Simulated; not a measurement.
**C₃H₄S: one molecule under many settings**

Aim: run C₃H₄S under a spread of inputs, and see what each costs and gives.

Method: the settings change from run to run; program: unnamed code, Gaussian basis.

### Step 1. The relaxed structure

An earlier PBE0-D4 in a triple-zeta def2 set relaxation fixed the geometry.

8 atoms, charge 0, spin multiplicity 1.

Atoms are counted from 1 here; the program's logs count them from 0.

Bond lengths: C1–C2 1.206 Å, C1–H5 1.064 Å, C2–S3 1.674 Å, S3–C4 1.807 Å, C4–H6 1.089 Å, C4–H7 1.089 Å, C4–H8 1.091 Å. Angles: C2–C1–H5 179.9°, C1–C2–S3 177.5°, C2–S3–C4 100.7°, S3–C4–H6 110.5°, S3–C4–H7 110.5°, S3–C4–H8 105.9°, H6–C4–H7 110.6°, H6–C4–H8 109.6°, H7–C4–H8 109.6°.

### Step 2. HSE06/def2-TZVPD

This run has atoms shaken by 0.03 Å, a grid of angular degree 11, D4 dispersion, relativity set to none.

in.yaml reads:

```yaml
crystal:
  periodic: [false, false, false]
  atoms:
    - {symbol: C, position_ang: [2.067999, -0.367950, 0.887334]}
    - {symbol: C, position_ang: [0.972828, -0.688246, 0.680572]}
    - {symbol: S, position_ang: [-0.602001, -1.063722, 0.366979]}
    - {symbol: C, position_ang: [-1.204795, 0.379257, -0.570942]}
    - {symbol: H, position_ang: [3.122524, -0.136410, 1.026350]}
    - {symbol: H, position_ang: [-1.134850, 1.248458, -0.004845]}
    - {symbol: H, position_ang: [-0.713697, 0.386116, -1.557822]}
    - {symbol: H, position_ang: [-2.298011, 0.119797, -0.827450]}
basis:
  gaussian: {orbitals: def2-TZVPD, final_grid: {core_spheres: 5, valence_spheres: 4, degree: 11}}
hamiltonian: {xc: {name: HSE06}, dispersion: d4, pseudopotentials: {relativity: none}}
output: {forces: true}
```

The run is started by

```bash
> dft run in.yaml --threads 2 --pin off --events-out ev --progress --plain --max-ram 4352MiB
```

The log of the run, shortened:

```text
Functional definition: HSE06
  name "HSE06"
  cite "Heyd, Scuseria & Ernzerhof, J. Chem. Phys. 118, 8207 (2003) doi:10.1063/1.1564060"
  cite "Krukau, Vydrov, Izmaylov & Scuseria, J. Chem. Phys. 125, 224106 (2006) doi:10.1063/1.2404663"
  cite "Heyd & Scuseria, J. Chem. Phys. 120, 7274 (2004) doi:10.1063/1.1668634"
  cite "Ernzerhof & Perdew, J. Chem. Phys. 109, 3313 (1998) doi:10.1063/1.476928"
  cite "Perdew, Burke & Ernzerhof, Phys. Rev. Lett. 77, 3865 (1996) doi:10.1103/PhysRevLett.77.3865"
  parent pbe
[...]
  # The whole range is PBE's own exchange, as in plane waves. The composition of these papers is wPBEh.
[...]
1041 factors; their error is unknown
130 factors; integrals over basis functions are off by at most 2.0e-6 eV
[...]
mean field -14002.53488851 eV, -514.5836658936 hartree, gradient 5.0e-5 eV, S^2 0.000000; 0 other end points of the search recorded, 0 dependent functions left out
[...]
reference -14002.53492255 eV, -514.5836671446 hartree; 19, 19 occupied and 174, 174 virtual orbitals, 1041 factors
Total energy: -14002.65161662 eV, -514.5879555726 hartree
Atom 0 at     2.067999    -0.367950     0.887334 Å, force     6.361530     1.533610     1.103692 eV/Å
Atom 1 at     0.972828    -0.688246     0.680572 Å, force    -4.604284    -0.879555    -1.059996 eV/Å
Atom 2 at    -0.602001    -1.063722     0.366979 Å, force    -1.162379    -0.268461    -0.111646 eV/Å
Atom 3 at    -1.204795     0.379257    -0.570942 Å, force    -1.473251    -2.737131    -1.971661 eV/Å
Atom 4 at     3.122524    -0.136410     1.026350 Å, force    -0.924227    -0.179657    -0.062571 eV/Å
Atom 5 at    -1.134850     1.248458    -0.004845 Å, force     0.131425     1.670970     0.794701 eV/Å
Atom 6 at    -0.713697     0.386116    -1.557822 Å, force     0.136858     0.436536     0.569196 eV/Å
Atom 7 at    -2.298011     0.119797    -0.827450 Å, force     1.534329     0.423688     0.738286 eV/Å
Dipole moment:    -0.074087     0.287301    -0.202749 e Å
```

Run time: 3.3 s. Hardware: 2 threads of Arm Neoverse V1, shared host.

Largest force 6.636 eV/Å, dipole 1.73 D.

### Step 3. PBE/def2-TZVPD

Set apart from the defaults: density fitting with cc-pVTZ-jkfit, high accuracy.

in.yaml reads:

```yaml
crystal:
  periodic: [false, false, false]
  atoms:
    - {symbol: C, position_ang: [2.090464, -0.366902, 0.842445]}
    - {symbol: C, position_ang: [0.934229, -0.636050, 0.632167]}
    - {symbol: S, position_ang: [-0.661626, -1.072543, 0.378239]}
    - {symbol: C, position_ang: [-1.243855, 0.336983, -0.590793]}
    - {symbol: H, position_ang: [3.110792, -0.128155, 1.027344]}
    - {symbol: H, position_ang: [-1.157020, 1.256949, -0.015043]}
    - {symbol: H, position_ang: [-0.686657, 0.414583, -1.522927]}
    - {symbol: H, position_ang: [-2.294127, 0.138134, -0.807333]}
basis:
  gaussian: {orbitals: def2-TZVPD, fitting: {mean_field: cc-pVTZ-jkfit}}
hamiltonian: {xc: {name: PBE}}
accuracy: high
```

Launched as before.

The log of the run:

```text
Functional definition: PBE
  name "PBE"
  cite "Perdew, Burke & Ernzerhof, Phys. Rev. Lett. 77, 3865 (1996) doi:10.1103/PhysRevLett.77.3865"
  parent pbe
  parameter kappa = 0.804
  parameter beta = 0.06672455060314922
  exchange = pbe_x(kappa = kappa, mu = beta*pi^2/3)
  correlation = pbe_c(beta = beta)
478 factors; integrals over basis functions are off by at most 4.1e-1 eV
mean field evaluation 1: about -13987.5226 eV, gradient 7.9e1 eV
mean field evaluation 2: about -13943.9815 eV, gradient 1.4e2 eV
mean field evaluation 4: about -13999.5924 eV, gradient 3.1e1 eV
mean field evaluation 8: about -14002.1085 eV, gradient 1.7e-1 eV
mean field evaluation 16: about -14002.1073 eV, gradient 2.6e-5 eV
mean field -14002.10731367 eV, -514.5679528082 hartree, gradient 3.1e-8 eV, S^2 0.000000; 0 other end points of the search recorded, 0 dependent functions left out
reference -14002.10731895 eV, -514.5679530022 hartree; 19, 19 occupied and 174, 174 virtual orbitals, 478 factors
Total energy: -14002.10731895 eV, -514.5679530022 hartree
```

It took 5.5 s on 2 threads of Arm Neoverse V1, shared host.

### Step 4. PBEsol/def2-mTZVPP

Options: multiplicity 3, atoms shaken by 0.15 Å, D4 dispersion.

in.yaml reads:

```yaml
crystal:
  periodic: [false, false, false]
  atoms:
    - {symbol: C, position_ang: [1.943137, -0.355024, 1.128189]}
    - {symbol: C, position_ang: [1.179888, -0.506280, 0.550318]}
    - {symbol: S, position_ang: [-0.634952, -1.259407, 0.406905]}
    - {symbol: C, position_ang: [-1.519007, 0.732161, -0.628284]}
    - {symbol: H, position_ang: [2.976300, 0.016139, 0.901184]}
    - {symbol: H, position_ang: [-0.909427, 1.150846, 0.030077]}
    - {symbol: H, position_ang: [-0.877580, 0.485885, -1.416316]}
    - {symbol: H, position_ang: [-2.157743, -0.087176, -0.969574]}
basis:
  gaussian: {orbitals: def2-mTZVPP}
magnetization: {spin_polarized: true, initial_magnetization: 2}
hamiltonian: {xc: {name: PBEsol}, dispersion: d4}
output: {forces: true}
```

Launched as before.

The log of the run, shortened:

```text
Functional definition: PBEsol
  name "PBEsol"
  cite "Perdew et al., Phys. Rev. Lett. 100, 136406 (2008) doi:10.1103/PhysRevLett.100.136406"
  cite "Perdew, Burke & Ernzerhof, Phys. Rev. Lett. 77, 3865 (1996) doi:10.1103/PhysRevLett.77.3865"
  parent pbesol
[...]
1032 factors; their error is unknown
[...]
mean field -13958.22735188 eV, -512.9553939552 hartree, gradient 7.6e-6 eV, S^2 2.006599; 8 other end points of the search recorded, 0 dependent functions left out
[...]
reference -13958.22738695 eV, -512.9553952442 hartree; 20, 18 occupied and 84, 86 virtual orbitals, 1032 factors
Total energy: -13958.27716507 eV, -512.9572245562 hartree
Atom 0 at     1.943137    -0.355024     1.128189 Å, force    45.342554    10.178758    28.153796 eV/Å
Atom 1 at     1.179888    -0.506280     0.550318 Å, force   -48.019378   -11.356742   -29.649119 eV/Å
Atom 2 at    -0.634952    -1.259407     0.406905 Å, force     4.105866     0.358478     0.437782 eV/Å
Atom 3 at    -1.519007     0.732161    -0.628284 Å, force    -3.135909    -1.738633    -4.149114 eV/Å
Atom 4 at     2.976300     0.016139     0.901184 Å, force    -0.660310    -0.450081     1.896211 eV/Å
Atom 5 at    -0.909427     1.150846     0.030077 Å, force     1.749793     1.869949     4.013804 eV/Å
Atom 6 at    -0.877580     0.485885    -1.416316 Å, force     2.011024     0.431316    -2.288118 eV/Å
Atom 7 at    -2.157743    -0.087176    -0.969574 Å, force    -1.393640     0.706956     1.584760 eV/Å
Dipole moment:     0.296283    -0.154790    -0.041883 e Å
```

Run time: 4.5 s. Hardware: 2 threads of Arm Neoverse V1, shared host.

Largest force 57.567 eV/Å, dipole 1.62 D, ⟨S²⟩ 2.007.

### Step 5. SPW92/aug-pcseg-2

Set apart from the defaults: atoms shaken by 0.08 Å, a point charge of 0.50 e beside it, the search for lower states set to light.

in.yaml reads:

```yaml
crystal:
  periodic: [false, false, false]
  atoms:
    - {symbol: C, position_ang: [2.107040, -0.449985, 0.832119]}
    - {symbol: C, position_ang: [0.844788, -0.672698, 0.637946]}
    - {symbol: S, position_ang: [-0.711552, -1.021612, 0.346481]}
    - {symbol: C, position_ang: [-1.264563, 0.451708, -0.705112]}
    - {symbol: H, position_ang: [3.116467, -0.071571, 0.994616]}
    - {symbol: H, position_ang: [-1.204077, 1.223931, 0.026231]}
    - {symbol: H, position_ang: [-0.670535, 0.425438, -1.397403]}
    - {symbol: H, position_ang: [-2.425534, 0.198863, -0.836104]}
basis:
  gaussian: {orbitals: aug-pcseg-2, point_charges: [{charge: 0.50, position_ang: [7.463, 0.620, 0.972]}]}
hamiltonian: {xc: {name: SPW92}}
scf: {lower_state_search: light}
```

The command is unchanged.

The log of the run:

```text
Functional definition: SPW92
  name "SPW92"
  cite "Dirac, Proc. Camb. Phil. Soc. 26, 376 (1930) doi:10.1017/S0305004100016108"
  cite "Slater, Phys. Rev. 81, 385 (1951) doi:10.1103/PhysRev.81.385"
  cite "Perdew & Wang, Phys. Rev. B 45, 13244 (1992) doi:10.1103/PhysRevB.45.13244"
  exchange = slater_x
  correlation = pw_c
1178 factors; their error is unknown
mean field evaluation 1: about -13923.7008 eV, gradient 8.9e1 eV
mean field evaluation 2: about -13855.2088 eV, gradient 1.7e2 eV
mean field evaluation 4: about -13935.2642 eV, gradient 5.1e1 eV
mean field evaluation 8: about -13942.7089 eV, gradient 3.6e-1 eV
mean field evaluation 16: about -13942.6576 eV, gradient 5.8e-4 eV
mean field -13942.65760555 eV, -512.3832163310 hartree, gradient 9.4e-6 eV, S^2 0.000000; 0 other end points of the search recorded, 0 dependent functions left out
reference -13942.65767374 eV, -512.3832188372 hartree; 19, 19 occupied and 261, 261 virtual orbitals, 1178 factors
Total energy: -13942.65767374 eV, -512.3832188372 hartree
```

Wall time 2.5 s (2 threads of Arm Neoverse V1, shared host).

### Step 6. B3LYP5/def2-TZVP

Options: atoms shaken by 0.03 Å.

in.yaml reads:

```yaml
crystal:
  periodic: [false, false, false]
  atoms:
    - {symbol: C, position_ang: [2.112843, -0.374256, 0.843233]}
    - {symbol: C, position_ang: [1.014400, -0.653774, 0.625774]}
    - {symbol: S, position_ang: [-0.649601, -1.084282, 0.401009]}
    - {symbol: C, position_ang: [-1.300741, 0.321836, -0.567252]}
    - {symbol: H, position_ang: [3.079265, -0.141562, 1.021638]}
    - {symbol: H, position_ang: [-1.123457, 1.283421, -0.046487]}
    - {symbol: H, position_ang: [-0.649142, 0.436563, -1.548196]}
    - {symbol: H, position_ang: [-2.242482, 0.177672, -0.807838]}
basis:
  gaussian: {orbitals: def2-TZVP}
hamiltonian: {xc: {name: B3LYP5}}
output: {forces: true}
```

The command is unchanged.

The log of the run, shortened:

```text
Functional definition: B3LYP5
  name "B3LYP5"
  cite "Stephens, Devlin, Chabalowski & Frisch, J. Phys. Chem. 98, 11623 (1994) doi:10.1021/j100096a001"
  cite "Becke, Phys. Rev. A 38, 3098 (1988) doi:10.1103/PhysRevA.38.3098"
  cite "Lee, Yang & Parr, Phys. Rev. B 37, 785 (1988) doi:10.1103/PhysRevB.37.785"
  cite "Vosko, Wilk & Nusair, Can. J. Phys. 58, 1200 (1980) doi:10.1139/p80-159"
[...]
987 factors; their error is unknown
[...]
mean field -14007.12176601 eV, -514.7522305329 hartree, gradient 2.4e-5 eV, S^2 0.000000; 0 other end points of the search recorded, 0 dependent functions left out
[...]
reference -14007.12201053 eV, -514.7522395186 hartree; 19, 19 occupied and 135, 135 virtual orbitals, 987 factors
Total energy: -14007.12201053 eV, -514.7522395186 hartree
Atom 0 at     2.112843    -0.374256     0.843233 Å, force     3.434139     0.820542     0.637803 eV/Å
Atom 1 at     1.014400    -0.653774     0.625774 Å, force    -6.978276    -1.457921    -1.281109 eV/Å
Atom 2 at    -0.649601    -1.084282     0.401009 Å, force     0.776240     0.094781     0.174768 eV/Å
Atom 3 at    -1.300741     0.321836    -0.567252 Å, force     6.894668     1.889280    -0.737230 eV/Å
Atom 4 at     3.079265    -0.141562     1.021638 Å, force     2.315239     0.553640     0.427775 eV/Å
Atom 5 at    -1.123457     1.283421    -0.046487 Å, force    -0.422293    -0.600842     0.008239 eV/Å
Atom 6 at    -0.649142     0.436563    -1.548196 Å, force    -1.422758    -0.428632     1.729221 eV/Å
Atom 7 at    -2.242482     0.177672    -0.807838 Å, force    -4.596958    -0.870848    -0.959468 eV/Å
Dipole moment:    -0.092184     0.265147    -0.165191 e Å
```

Run time: 2.7 s. Hardware: 2 threads of Arm Neoverse V1, shared host.

Largest force 7.243 eV/Å, dipole 1.56 D.

(Part 1 of 2 ends here.)
